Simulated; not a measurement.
# Al2H (doublet): one geometry, many settings at distance Al1–H3 = 2.271 Å

Aim: run Al2H (doublet) at one geometry under a spread of methods and options, and see what each costs and gives.

Method: the settings change from run to run; program: unnamed code, Gaussian basis.

22 further runs of the same task are left out: 17 that didn't finish, 5 set aside as unsound or not needed.

### Step 1. The system

The geometry derives from a PBE0/def2-TZVP stationary point (not a proven minimum). One bond is set to the value named and the two fragments are kept rigid.

3 atoms, charge 0, spin multiplicity 2.

Atoms are counted from 1 here; the program's logs count them from 0.

Bond lengths: Al1–Al2 2.677 Å.

### Step 2. CCSD(T)/6-31G

in.yaml

```yaml
crystal:
  periodic: [false, false, false]
  atoms:
    - {symbol: Al, position_ang: [0.000000, 0.000000, 0.135313]}
    - {symbol: Al, position_ang: [0.000000, 0.000000, -2.541625]}
    - {symbol: H, position_ang: [0.000000, 0.000000, 2.406313]}
basis:
  gaussian: {orbitals: 6-31G}
magnetization: {spin_polarized: true, initial_magnetization: 1}
hamiltonian: {xc: {name: PBE0}}
correlation: {method: ccsd_t, electrons: outside_noble_gas, diis_vectors: 1}
```

The run is started by

```console
$ dft run in.yaml --threads 1 --pin off --events-out ev --progress --plain --max-ram 2393MiB
```

The program printed, cut to the lines that bear on the results:

```text
Functional definition: PBE0
  name "PBE0"
  cite "Adamo & Barone, J. Chem. Phys. 110, 6158 (1999) doi:10.1063/1.478522"
  cite "Perdew, Burke & Ernzerhof, Phys. Rev. Lett. 77, 3865 (1996) doi:10.1103/PhysRevLett.77.3865"
  parent pbe
[...]
308 factors; integrals over basis functions are off by at most 1.2e-4 eV
[...]
mean field -13199.23497505 eV, -485.0629385705 hartree, gradient 3.7e-6 eV, S^2 0.753580; 7 other end points of the search recorded, 0 dependent functions left out
10 core orbitals not correlated: weight in the atoms' cores, before any rotation towards them, 1.000 or more for the frozen orbitals, at most 0.000 for the correlated occupied ones
reference -13176.89492955 eV, -484.2419570407 hartree; 4, 3 occupied and 14, 15 virtual orbitals, 308 factors
second order -1.83138871 eV of doubles, -0.12109211 eV of singles
cycle   1  -2.41765098 eV  change   -4.7e-1 eV  update   9.1e-2
[...]
cycle  21  -2.74648634 eV  change    1.2e-6 eV  update   6.7e-6
perturbative correction -0.08568699 eV, -0.0031489388 hartree
Total energy: -13179.72710288 eV, -484.3460374910 hartree
```

Wall time 3.6 s (1 thread of Arm Neoverse V1, shared host).

From the report: ⟨S²⟩ of the determinant 0.754 (pure doublet: 0.75); correlation -2.8322 eV; T1 0.016; largest double amplitude 0.15. The orbitals are Kohn-Sham ones, so correlation energy and T1 don't compare with those on Hartree-Fock orbitals.

### Step 3. MP2 on ROHF/cc-pVDZ

in.yaml

```yaml
crystal:
  periodic: [false, false, false]
  atoms:
    - {symbol: Al, position_ang: [0.000000, 0.000000, 0.135313]}
    - {symbol: Al, position_ang: [0.000000, 0.000000, -2.541625]}
    - {symbol: H, position_ang: [0.000000, 0.000000, 2.406313]}
basis:
  gaussian: {orbitals: cc-pVDZ}
magnetization: {spin_polarized: false, initial_magnetization: 1}
correlation: {method: mp2, electrons: valence}
accuracy: high
```

Launched as before.

The program printed, cut to the lines that bear on the results:

```text
Functional definition: HF
  name "HF"
  cite "Fock, Z. Phys. 61, 126 (1930) doi:10.1007/BF01340294"
  parent pbe
[...]
797 factors; integrals over basis functions are off by at most 3.6e-9 eV
[...]
mean field -13178.34028777 eV, -484.2950729758 hartree, gradient 1.8e-8 eV, S^2 0.750000; 6 other end points of the search recorded, 0 dependent functions left out
[...]
10 core orbitals not correlated: weight in the atoms' cores, before any rotation towards them, 1.000 or more for the frozen orbitals, at most 0.000 for the correlated occupied ones
reference -13178.34028777 eV, -484.2950729758 hartree; 4, 3 occupied and 27, 28 virtual orbitals, 797 factors
second order -2.71118435 eV of doubles, -0.03169092 eV of singles
Total energy: -13181.08316304 eV, -484.3958717825 hartree
```

Run time: 2.1 s. Hardware: 1 thread of Arm Neoverse V1, shared host.

### Step 4. BCCD(T) on ROHF/6-31G

Edit in.yaml of step 3 so:

```diff
@@ -7,5 +7,6 @@
 basis:
-  gaussian: {orbitals: cc-pVDZ}
+  gaussian: {orbitals: 6-31G}
 magnetization: {spin_polarized: false, initial_magnetization: 1}
-correlation: {method: mp2, electrons: valence}
-accuracy: high
+correlation: {method: bccd_t, electrons: outside_noble_gas}
+scf: {lower_state_search: off}
+output: {forces: true}
```

Launched as before.

The program printed, cut to the lines that bear on the results:

```text
Functional definition: HF
  name "HF"
  cite "Fock, Z. Phys. 61, 126 (1930) doi:10.1007/BF01340294"
  parent pbe
[...]
308 factors; integrals over basis functions are off by at most 1.2e-4 eV
[...]
mean field -13177.09407624 eV, -484.2492755467 hartree, gradient 2.4e-6 eV, S^2 0.750000; 0 other end points of the search recorded, 0 dependent functions left out
10 core orbitals not correlated: weight in the atoms' cores, before any rotation towards them, 1.000 or more for the frozen orbitals, at most 0.000 for the correlated occupied ones
reference -13177.09407624 eV, -484.2492755467 hartree; 4, 3 occupied and 14, 15 virtual orbitals, 308 factors
second order -1.68306210 eV of doubles, -0.00724937 eV of singles
cycle   1  -2.23187636 eV  change   -5.4e-1 eV  update   9.8e-2
[...]
cycle  18  -2.60335101 eV  change    2.5e-7 eV  update   4.9e-7
perturbative correction -0.08327742 eV, -0.0030603889 hartree
[...]
Total energy: -13179.78070468 eV, -484.3480073207 hartree
Atom 0 at     0.000000     0.000000     0.135313 Å, force    -0.000000     0.000000     2.386990 eV/Å
Atom 1 at     0.000000     0.000000    -2.541625 Å, force    -0.000000    -0.000000    -0.651877 eV/Å
Atom 2 at     0.000000     0.000000     2.406313 Å, force     0.000000    -0.000000    -1.735113 eV/Å
Dipole moment:     0.000000     0.000000    -0.436227 e Å
Checks for a lower state left out: starts, cluster_reference, orbital_swaps, neighbouring_geometries, increment
```

Run time: 0.81 s. Hardware: 1 thread of Arm Neoverse V1, shared host.

From the report: correlation -2.6866 eV; largest double amplitude 0.15.

### Step 5. BCCD(T) on UHF/6-31G

in.yaml

```yaml
crystal:
  periodic: [false, false, false]
  atoms:
    - {symbol: Al, position_ang: [0.000000, 0.000000, 0.135313]}
    - {symbol: Al, position_ang: [0.000000, 0.000000, -2.541625]}
    - {symbol: H, position_ang: [0.000000, 0.000000, 2.406313]}
basis:
  gaussian: {orbitals: 6-31G}
magnetization: {spin_polarized: true, initial_magnetization: 1}
correlation: {method: bccd_t, electrons: all, diis_vectors: 1}
scf: {lower_state_search: full}
```

The command is unchanged.

The program printed, cut to the lines that bear on the results:

```text
Functional definition: HF
  name "HF"
  cite "Fock, Z. Phys. 61, 126 (1930) doi:10.1007/BF01340294"
  parent pbe
[...]
308 factors; integrals over basis functions are off by at most 1.2e-4 eV
[...]
mean field -13177.17091005 eV, -484.2520991372 hartree, gradient 2.8e-7 eV, S^2 1.073466; 36 other end points of the search recorded, 0 dependent functions left out
determinant -13177.17091005 eV, -484.2520991372 hartree, with singles and doubles -13179.85449867 eV, -484.3507192000 hartree
determinant -13177.12483782 eV, -484.2504060139 hartree, with singles and doubles -13179.85479786 eV, -484.3507301950 hartree
determinant -13176.33778163 eV, -484.2214822322 hartree, with singles and doubles -13178.63803148 eV, -484.3060148551 hartree
determinant -13176.32338998 eV, -484.2209533491 hartree, with singles and doubles -13178.58428054 eV, -484.3040395447 hartree
[...]
determinant -13175.07938979 eV, -484.1752371851 hartree, with singles and doubles -13176.99081042 eV, -484.2454805977 hartree
determinant -13174.86822718 eV, -484.1674771024 hartree, with singles and doubles -13177.69586885 eV, -484.2713910172 hartree
determinant -13174.86792811 eV, -484.1674661116 hartree, with singles and doubles -13177.69976116 eV, -484.2715340569 hartree
determinant -13177.17091005 eV, -484.2520991372 hartree, with singles and doubles -13179.85874823 eV, -484.3508753685 hartree
determinant -13177.12483782 eV, -484.2504060139 hartree, with singles and doubles -13179.85523146 eV, -484.3507461296 hartree
[...]
reference -13177.12483782 eV, -484.2504060139 hartree; 14, 13 occupied and 14, 15 virtual orbitals, 308 factors
second order -1.70144737 eV of doubles, -0.00000000 eV of singles
cycle   1  -2.78042527 eV  change   -5.0e-2 eV  update   3.5e-2
[...]
cycle  24  -2.74200396 eV  change    2.4e-6 eV  update   1.2e-5
perturbative correction -0.09084439 eV, -0.0033384698 hartree
Total energy: -13179.95768617 eV, -484.3545112705 hartree
```

Run time: 10 s. Hardware: 1 thread of Arm Neoverse V1, shared host.

From the report: ⟨S²⟩ of the determinant 1.004 (pure doublet: 0.75); correlation -2.8328 eV; largest double amplitude 0.15.

### Step 6. CASCI(5,5)/STO-3G

in.yaml

```yaml
crystal:
  periodic: [false, false, false]
  atoms:
    - {symbol: Al, position_ang: [0.000000, 0.000000, 0.135313]}
    - {symbol: Al, position_ang: [0.000000, 0.000000, -2.541625]}
    - {symbol: H, position_ang: [0.000000, 0.000000, 2.406313]}
basis:
  gaussian: {orbitals: STO-3G}
magnetization: {spin_polarized: false, initial_magnetization: 1}
hamiltonian: {pseudopotentials: {relativity: scalar}}
correlation: {active_space: {window: {electrons: 5, orbitals: 5}, fixed_orbitals: true}}
scf: {lower_state_search: full}
```

The command is unchanged.

The program printed, cut to the lines that bear on the results:

```text
Functional definition: HF
  name "HF"
  cite "Fock, Z. Phys. 61, 126 (1930) doi:10.1007/BF01340294"
  parent pbe
[...]
197 factors; integrals over basis functions are off by at most 1.3e-4 eV
[...]
mean field -13032.81593620 eV, -478.9471516953 hartree, gradient 5.6e-7 eV, S^2 0.750000; 16 other end points of the search recorded, 0 dependent functions left out
reference -13032.81593620 eV, -478.9471516953 hartree; 14, 13 occupied and 5, 6 virtual orbitals, 197 factors
state -13033.58193841 eV, -478.9753017575 hartree
Total energy: -13033.58193841 eV, -478.9753017575 hartree
Relativity: scalar
```

It took 0.39 s on 1 thread of Arm Neoverse V1, shared host.

From the report: 24 determinants; active occupations 1.99, 1.91, 1.00, 0.10, 0.00.

### Step 7. CISD/cc-pVTZ

in.yaml

```yaml
crystal:
  periodic: [false, false, false]
  atoms:
    - {symbol: Al, position_ang: [0.000000, 0.000000, 0.135313]}
    - {symbol: Al, position_ang: [0.000000, 0.000000, -2.541625]}
    - {symbol: H, position_ang: [0.000000, 0.000000, 2.406313]}
basis:
  gaussian: {orbitals: cc-pVTZ}
magnetization: {spin_polarized: false, initial_magnetization: 1}
correlation: {active_space: {ras: {orbitals: [3, 1, 68], electrons: 7, max_holes: 2, max_particles: 2}, fixed_orbitals: true}}
accuracy: high
```

The command is unchanged.

The program printed:

```text
Functional definition: HF
  name "HF"
  cite "Fock, Z. Phys. 61, 126 (1930) doi:10.1007/BF01340294"
  parent pbe
  exchange = exact_x
  correlation = 0
1182 factors; integrals over basis functions are off by at most 3.6e-9 eV
mean field evaluation 1: about -13177.5977 eV, gradient 9.7e0 eV
mean field evaluation 2: about -13177.5989 eV, gradient 9.7e0 eV
mean field evaluation 4: about -13178.6663 eV, gradient 1.4e0 eV
mean field evaluation 8: about -13178.7034 eV, gradient 1.5e-1 eV
mean field evaluation 16: about -13178.7051 eV, gradient 1.0e-8 eV
mean field evaluation 32: about -13178.7009 eV, gradient 5.2e-1 eV
mean field -13178.70511691 eV, -484.3084801993 hartree, gradient 1.1e-8 eV, S^2 0.750000; 4 other end points of the search recorded, 0 dependent functions left out
reference -13178.70511691 eV, -484.3084801993 hartree; 14, 13 occupied and 68, 69 virtual orbitals, 1182 factors
state -13182.55988029 eV, -484.4501401408 hartree
Total energy: -13182.55988029 eV, -484.4501401408 hartree
```

It took 5.5 s on 1 thread of Arm Neoverse V1, shared host.

From the report: 31,925 determinants.

### Step 8. CCSDT on UHF/cc-pVDZ

in.yaml

```yaml
crystal:
  periodic: [false, false, false]
  atoms:
    - {symbol: Al, position_ang: [0.000000, 0.000000, 0.135313]}
    - {symbol: Al, position_ang: [0.000000, 0.000000, -2.541625]}
    - {symbol: H, position_ang: [0.000000, 0.000000, 2.406313]}
basis:
  gaussian: {orbitals: cc-pVDZ, fitting: {mean_field: def2-universal-jkfit}}
magnetization: {spin_polarized: true, initial_magnetization: 1}
correlation: {method: ccsdt, electrons: valence}
output: {forces: true}
```

The command is unchanged.

The program printed, cut to the lines that bear on the results:

```text
Functional definition: HF
  name "HF"
  cite "Fock, Z. Phys. 61, 126 (1930) doi:10.1007/BF01340294"
  parent pbe
[...]
274 factors; integrals over basis functions are off by at most 5.1e-1 eV
[...]
mean field -13178.46053235 eV, -484.2994918825 hartree, gradient 2.6e-6 eV, S^2 1.099835; 29 other end points of the search recorded, 0 dependent functions left out
determinant -13178.46053235 eV, -484.2994918825 hartree, with singles and doubles -13182.04644282 eV, -484.4312716618 hartree
determinant -13178.42970409 eV, -484.2983589647 hartree, with singles and doubles -13182.05883438 eV, -484.4317270432 hartree
determinant -13178.42127490 eV, -484.2980491980 hartree, with singles and doubles -13182.07018877 eV, -484.4321443092 hartree
determinant -13177.58887735 eV, -484.2674591519 hartree, with singles and doubles -13180.72717571 eV, -484.3827894897 hartree
[...]
determinant -13178.42127490 eV, -484.2980491980 hartree, with singles and doubles -13182.07574310 eV, -484.4323484270 hartree
[...]
10 core orbitals not correlated: weight in the atoms' cores, before any rotation towards them, 1.000 or more for the frozen orbitals, at most 0.000 for the correlated occupied ones
reference -13178.42127490 eV, -484.2980491980 hartree; 4, 3 occupied and 27, 28 virtual orbitals, 274 factors
second order -2.54510041 eV of doubles, -0.00000000 eV of singles
cycle   1  -3.16081177 eV  change   -6.2e-1 eV  update   1.1e-1
[...]
cycle  24  -3.88795558 eV  change    1.8e-7 eV  update   5.0e-7
[...]
Total energy: -13182.30923049 eV, -484.4409289304 hartree
Atom 0 at     0.000000     0.000000     0.135313 Å, force    -0.000000     0.000000     2.327712 eV/Å
Atom 1 at     0.000000     0.000000    -2.541625 Å, force     0.000000    -0.000000    -0.275884 eV/Å
Atom 2 at     0.000000     0.000000     2.406313 Å, force    -0.000000    -0.000000    -2.051828 eV/Å
Dipole moment:     0.000000     0.000000    -0.381159 e Å
```

Wall time 29 s (1 thread of Arm Neoverse V1, shared host); peak memory 0.28 GiB.

From the report: ⟨S²⟩ of the determinant 0.988 (pure doublet: 0.75); correlation -3.8880 eV; T1 0.070; largest double amplitude 0.15.

### Step 9. CCSDT(Q) on ROHF/cc-pVDZ

in.yaml

```yaml
crystal:
  periodic: [false, false, false]
  atoms:
    - {symbol: Al, position_ang: [0.000000, 0.000000, 0.135313]}
    - {symbol: Al, position_ang: [0.000000, 0.000000, -2.541625]}
    - {symbol: H, position_ang: [0.000000, 0.000000, 2.406313]}
basis:
  gaussian: {orbitals: cc-pVDZ}
magnetization: {spin_polarized: false, initial_magnetization: 1}
hamiltonian: {pseudopotentials: {relativity: none}}
correlation: {method: ccsdt_q, electrons: outside_noble_gas, diis_vectors: 4}
```

The command is unchanged.

The program printed, cut to the lines that bear on the results:

```text
Functional definition: HF
  name "HF"
  cite "Fock, Z. Phys. 61, 126 (1930) doi:10.1007/BF01340294"
  parent pbe
[...]
741 factors; integrals over basis functions are off by at most 1.8e-7 eV
[...]
mean field -13178.34028776 eV, -484.2950729755 hartree, gradient 1.3e-6 eV, S^2 0.750000; 9 other end points of the search recorded, 0 dependent functions left out
[...]
determinant -13178.34028776 eV, -484.2950729755 hartree, with singles and doubles -13182.08404368 eV, -484.4326534676 hartree
determinant -13176.66818094 eV, -484.2336241830 hartree, with singles and doubles -13180.47248013 eV, -484.3734295995 hartree
determinant -13176.01312688 eV, -484.2095513905 hartree, with singles and doubles -13180.29964858 eV, -484.3670781572 hartree
determinant -13175.83123058 eV, -484.2028668247 hartree, with singles and doubles -13179.87735428 eV, -484.3515591279 hartree
10 core orbitals not correlated: weight in the atoms' cores, before any rotation towards them, 1.000 or more for the frozen orbitals, at most 0.000 for the correlated occupied ones
reference -13178.34028776 eV, -484.2950729755 hartree; 4, 3 occupied and 27, 28 virtual orbitals, 741 factors
second order -2.71118433 eV of doubles, -0.03169092 eV of singles
cycle   1  -3.36989320 eV  change   -6.3e-1 eV  update   1.0e-1
[...]
cycle  28  -3.96949506 eV  change   -2.7e-7 eV  update   6.7e-7
perturbative correction -0.01118024 eV, -0.0004108661 hartree
Total energy: -13182.32096306 eV, -484.4413600944 hartree
```

Wall time 9 s (1 thread of Arm Neoverse V1, shared host).

From the report: correlation -3.9807 eV; T1 0.033; largest double amplitude 0.16.

### Step 10. NEVPT4(SD)(3,6)/6-31G

in.yaml

```yaml
crystal:
  periodic: [false, false, false]
  atoms:
    - {symbol: Al, position_ang: [0.000000, 0.000000, 0.135313]}
    - {symbol: Al, position_ang: [0.000000, 0.000000, -2.541625]}
    - {symbol: H, position_ang: [0.000000, 0.000000, 2.406313]}
basis:
  gaussian: {orbitals: 6-31G}
magnetization: {spin_polarized: false, initial_magnetization: 1}
correlation: {method: fic_nevpt4_sd, electrons: outside_noble_gas, active_space: {window: {electrons: 3, orbitals: 6}}}
```

The command is unchanged.

The program printed, cut to the lines that bear on the results:

```text
Functional definition: HF
  name "HF"
  cite "Fock, Z. Phys. 61, 126 (1930) doi:10.1007/BF01340294"
  parent pbe
[...]
308 factors; integrals over basis functions are off by at most 1.2e-4 eV
[...]
mean field -13177.09407624 eV, -484.2492755467 hartree, gradient 2.4e-6 eV, S^2 0.750000; 4 other end points of the search recorded, 0 dependent functions left out
reference -13177.09407624 eV, -484.2492755467 hartree; 14, 13 occupied and 14, 15 virtual orbitals, 308 factors
state -13177.96270966 eV, -484.2811972360 hartree
state -13177.96270966 eV, -484.2811972360 hartree; corrected -13179.69823021 eV, -484.3449764398 hartree
state -13177.92447674 eV, -484.2797922021 hartree
state -13177.92447674 eV, -484.2797922021 hartree; corrected -13179.57332280 eV, -484.3403861771 hartree
state -13177.96270966 eV, -484.2811972360 hartree; corrected -13179.69823021 eV, -484.3449764398 hartree
Total energy: -13179.69823021 eV, -484.3449764398 hartree
```

It took 2.3 s on 1 thread of Arm Neoverse V1, shared host.

From the report: 46 determinants; active occupations 1.88, 0.99, 0.11, 0.01, 0.01, 0.00.

### Step 11. All runs side by side

Where basis and cores are those of an earlier FCI/6-31G run (-13179.8251 eV), and the state is the same kind, the miss against it is given.

```
                             level         correlated  functions  energy (eV)  from FCI (meV)    time
  CCSD(T)/6-31G (on PBE0 orbitals)  outside noble gas         28  -13179.7271            98.0   3.6 s
               MP2 on ROHF/cc-pVDZ            valence         41  -13181.0832                   2.1 s
             BCCD(T) on ROHF/6-31G  outside noble gas         28  -13179.7807            44.4  0.81 s
              BCCD(T) on UHF/6-31G                all         28  -13179.9577                    10 s
CASCI(5,5)/STO-3G (relativity set)                            19  -13033.5819                  0.39 s
                      CISD/cc-pVTZ            valence         82  -13182.5599                   5.5 s
              CCSDT on UHF/cc-pVDZ            valence         41  -13182.3092                    29 s
          CCSDT(Q) on ROHF/cc-pVDZ  outside noble gas         41  -13182.3210                     9 s
             NEVPT4(SD)(3,6)/6-31G  outside noble gas         28  -13179.6982           126.8   2.3 s
```

### Step 12. Results

| quantity | value |
| --- | --- |
| runs | 9 |
| quickest | CASCI(5,5)/STO-3G (relativity set), 0.39 s |
| slowest | CCSDT on UHF/cc-pVDZ, 29 s |

Total energies in different bases, with other cores or another treatment of relativity can't be set against each other. CCSDT on UHF/cc-pVDZ took 73 times as long as CASCI(5,5)/STO-3G (relativity set); the jobs differ in more than the method. Among the correlated runs with a miss given, it spans +44 to +127 meV. Cores frozen from Kohn-Sham orbitals shift the total energy.
